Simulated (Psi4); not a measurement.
**H2O (SMILES O): HF/3-21G**

Wanted: a single-point energy of H2O. 

Program for the calculation: Psi4 1.11.

7 further runs of the same task are left out: 4 that didn't finish, 3 set aside as unsound or not needed.

**The experiment to reproduce.**

NIST CCCBDB quotes, for the gas: dipole moment 1.85 D.

The runs below are set against these values where they give the same quantity.

### Step 1. The structure to begin with

H2O: 3 atoms, total charge 0, spin state singlet. As SMILES, `O`. Geometry: relaxed at PBE0-D4/def2-TZVP.

Bond lengths: O1–H2 0.960 Å, O1–H3 0.960 Å. Angles: H2–O1–H3 105.1°.

### Step 2. A single-point energy at HF/3-21G

The input, h2o.py:

```python
import psi4

psi4.set_memory(1600000000)
psi4.set_num_threads(1)
psi4.core.set_output_file('output.dat', False)

molecule = psi4.geometry("""
0 1
O
H 1 0.959561
H 1 0.959519 2 105.05009
units angstrom
symmetry c1
""")

psi4.set_options({
    'puream': True,
    'e_convergence': 1e-09,
    'd_convergence': 1e-08,
    'scf_type': 'pk',
})

energy_value, wavefunction = psi4.energy('hf/3-21G', return_wfn=True)
psi4.oeprop(wavefunction, 'QUADRUPOLE', 'MULLIKEN_CHARGES', 'MAYER_INDICES')
print(f'hf/3-21G energy: {energy_value:.10f} Eh')
for k, v in sorted(psi4.core.scalar_variables().items()):
    print(f'{k:45s} {v:18.10f}')
```

On the command line:

```bash
$ python h2o.py
```

output.dat:

```text
=> Loading Basis Set <=

    Name: 3-21G
    Role: ORBITAL
    Keyword: BASIS

         ---------------------------------------------------------
                                   SCF
                              RHF Reference
                        1 Threads,   1525 MiB Core
         ---------------------------------------------------------

  ==> Geometry <==

    Molecular point group: c1
    Full point group: Cs

    Geometry (in Angstrom), charge = 0, multiplicity = 1:

       Center              X                  Y                   Z               Mass
    ------------   -----------------  -----------------  -----------------  -----------------
         O            0.051850536804     0.039752668911     0.000000000000    15.994914619570
         H            0.051850536804    -0.919808331089     0.000000000000     1.007825032230
         H           -0.874756182767     0.288904627774     0.000000000000     1.007825032230

  Running in c1 symmetry.

  Rotational constants: A =     27.63130  B =     14.42217  C =      9.47611 [cm^-1]
  Rotational constants: A = 828365.62999  B = 432365.84697  C = 284086.67012 [MHz]
  Nuclear repulsion =    9.171301060888933

  Charge       = 0
  Multiplicity = 1
  Electrons    = 10
  Nalpha       = 5
  Nbeta        = 5

  ==> Algorithm <==

  SCF Algorithm Type is PK.
  DIIS enabled.
  MOM disabled.
  Fractional occupation disabled.
  Guess Type is SAD.
  Energy threshold   = 1.00e-09
  Density threshold  = 1.00e-08
  Integral threshold = 1.00e-12

  ==> Primary Basis <==

  Basis Set: 3-21G
    Blend: 3-21G
    Number of shells: 9
    Number of basis functions: 13
    Number of Cartesian functions: 13
    Spherical Harmonics?: true
    Max angular momentum: 1

  ==> Integral Setup <==

  Using in-core PK algorithm.
   Calculation information:
      Number of atoms:                   3
      Number of AO shells:               9
      Number of primitives:             15
      Number of atomic orbitals:        13
      Number of basis functions:        13

      Integral cutoff                 1.00e-12
      Number of threads:                 1

  Performing in-core PK
  Using 8372 doubles for integral storage.
  We computed 1035 shell quartets total.
  Whereas there are 1035 unique shell quartets.

  ==> DiskJK: Disk-Based J/K Matrices <==

    J tasked:                  Yes
    K tasked:                  Yes
    wK tasked:                  No
    Memory [MiB]:             1144
    Schwarz Cutoff:          1E-12

  Minimum eigenvalue in the overlap matrix is 1.0843920730E-01.
  Reciprocal condition number of the overlap matrix is 3.4229900728E-02.
    Using symmetric orthogonalization.

  ==> Pre-Iterations <==

  SCF Guess: Superposition of Atomic Densities via on-the-fly atomic UHF (no occupation information).

   -------------------------
    Irrep   Nso     Nmo
   -------------------------
     A         13      13
   -------------------------
    Total      13      13
   -------------------------

  ==> Iterations <==

                        Total Energy        Delta E     RMS |[F,P]|

   @RHF iter SAD:   -75.13925329941175   -7.51393e+01   0.00000e+00
   @RHF iter   1:   -75.52141064625819   -3.82157e-01   2.92349e-02 ADIIS/DIIS
   @RHF iter   2:   -75.57410346396152   -5.26928e-02   1.54183e-02 ADIIS/DIIS
   @RHF iter   3:   -75.58519668620750   -1.10932e-02   1.69298e-03 ADIIS/DIIS
   @RHF iter   4:   -75.58558456782325   -3.87882e-04   2.99834e-04 ADIIS/DIIS
   @RHF iter   5:   -75.58559532665376   -1.07588e-05   3.38355e-05 DIIS
   @RHF iter   6:   -75.58559556485066   -2.38197e-07   8.68203e-06 DIIS
   @RHF iter   7:   -75.58559558497829   -2.01276e-08   1.24994e-06 DIIS
   @RHF iter   8:   -75.58559558535005   -3.71756e-10   1.55278e-07 DIIS
   @RHF iter   9:   -75.58559558535266   -2.61480e-12   1.13288e-08 DIIS
   @RHF iter  10:   -75.58559558535281   -1.42109e-13   7.63914e-10 DIIS
  Energy and wave function converged.

  ==> Post-Iterations <==

    Orbital Energies [Eh]
    ---------------------

    Doubly Occupied:

       1A    -20.428140     2A     -1.327655     3A     -0.685296
       4A     -0.536194     5A     -0.479182

    Virtual:

       6A      0.263123     7A      0.361585     8A      1.195334
       9A      1.302193    10A      1.782592    11A      1.866339
      12A      2.017339    13A      3.111459

    Final Occupation by Irrep:
              A
    DOCC [     5 ]
    NA   [     5 ]
    NB   [     5 ]

  @RHF Final Energy:   -75.58559558535281

   => Energetics <=

    Nuclear Repulsion Energy =              9.1713010608889327
    One-Electron Energy =                -122.6008575419963194
    Two-Electron Energy =                  37.8439608957545772
    Total Energy =                        -75.5855955853528059

Computation Completed

Properties will be evaluated at   0.000000,   0.000000,   0.000000 [a0]

Properties computed using the SCF density matrix

 Multipole Moments:

 ------------------------------------------------------------------------------------
     Multipole            Electronic (a.u.)      Nuclear  (a.u.)        Total (a.u.)
 ------------------------------------------------------------------------------------

 L = 1.  Multiply by 2.5417464519 to convert [e a0] to [Debye]
 Dipole X            :          0.0133452           -0.7711998           -0.7578546
 Dipole Y            :          0.0102618           -0.5912620           -0.5810001
 Dipole Z            :          0.0000000            0.0000000            0.0000000
 Magnitude           :                                                    0.9549370

 ------------------------------------------------------------------------------------

	total time  =          0 seconds =       0.00 minutes

Properties will be evaluated at   0.000000,   0.000000,   0.000000 [a0]
OEProp: No title given, name of density matrix used for the following properties is 'SCF density'

 Multipole Moments:

 ------------------------------------------------------------------------------------
     Multipole            Electronic (a.u.)      Nuclear  (a.u.)        Total (a.u.)
 ------------------------------------------------------------------------------------

 L = 1.  Multiply by 2.5417464519 to convert [e a0] to [Debye]
 Dipole X            :          0.0133452           -0.7711998           -0.7578546
 Dipole Y            :          0.0102618           -0.5912620           -0.5810001
 Dipole Z            :          0.0000000            0.0000000            0.0000000
 Magnitude           :                                                    0.9549370

 L = 2.  Multiply by 1.3450342976 to convert [e a0^2] to [Debye ang]
 Quadrupole XX       :         -6.5577536            2.8189796           -3.7387740
 Quadrupole XY       :          0.4862176           -1.0139113           -0.5276937
 Quadrupole XZ       :          0.0000000            0.0000000            0.0000000
 Quadrupole YY       :         -6.8194102            3.3644982           -3.4549120
 Quadrupole YZ       :          0.0000000            0.0000000            0.0000000
 Quadrupole ZZ       :         -5.0729439            0.0000000           -5.0729439
 Traceless XX        :         -0.4077177            0.7578203            0.3501026
 Traceless YY        :         -0.6693743            1.3033389            0.6339646
 Traceless ZZ        :          1.0770920           -2.0611593           -0.9840673

 ------------------------------------------------------------------------------------
  Mulliken Charges: (a.u.)
   Center  Symbol    Alpha    Beta     Spin     Total
       1     O     4.36422  4.36422  0.00000 -0.72844
       2     H     0.31789  0.31789  0.00000  0.36422
       3     H     0.31789  0.31789  0.00000  0.36423

   Total alpha =  5.00000, Total beta =  5.00000, Total charge = -0.00000

  Mayer Bond Indices:

  Irrep: 1 Size: 3 x 3

                 1                   2                   3

    1     0.00000000000000     0.83015370023765     0.83014183880224
    2     0.83015370023765     0.00000000000000     0.00574048985029
    3     0.83014183880224     0.00574048985029     0.00000000000000

  Atomic Valences:

 #  #
 Irrep: 1
      1:    1.660295539039895
      2:    0.835894190087940
      3:    0.835882328652534
```

Standard output:

```text
hf/3-21G energy: -75.5855955854 Eh
CURRENT ENERGY                                    -75.5855955854
CURRENT REFERENCE ENERGY                          -75.5855955854
DD SOLVATION ENERGY                                 0.0000000000
HF KINETIC ENERGY                                  75.4574422367
HF POTENTIAL ENERGY                              -151.0430378221
HF TOTAL ENERGY                                   -75.5855955854
HF VIRIAL RATIO                                     2.0016983527
NUCLEAR REPULSION ENERGY                            9.1713010609
ONE-ELECTRON ENERGY                              -122.6008575420
PCM POLARIZATION ENERGY                             0.0000000000
PE ENERGY                                           0.0000000000
SCF ITERATION ENERGY                              -75.5855955854
SCF ITERATIONS                                     10.0000000000
SCF TOTAL ENERGY                                  -75.5855955854
TWO-ELECTRON ENERGY                                37.8439608958
```

Wall time 2.5 s (1 thread of Intel Xeon Platinum 8375C at 2.90GHz (Ice Lake), shared host); peak memory 0.18 GiB.

### Step 3. Outcome

Level: HF/3-21G.

| quantity | value |
| --- | --- |
| total energy | -75.58560 Eh |
| dipole moment | 2.43 D |
| HOMO energy | -13.04 eV |
| LUMO energy | 7.16 eV |
| HOMO–LUMO gap | 20.20 eV |

**Reading.** The measured dipole moment is 1.85 D (NIST CCCBDB); the computed value is 0.58 D (31 %) too high.
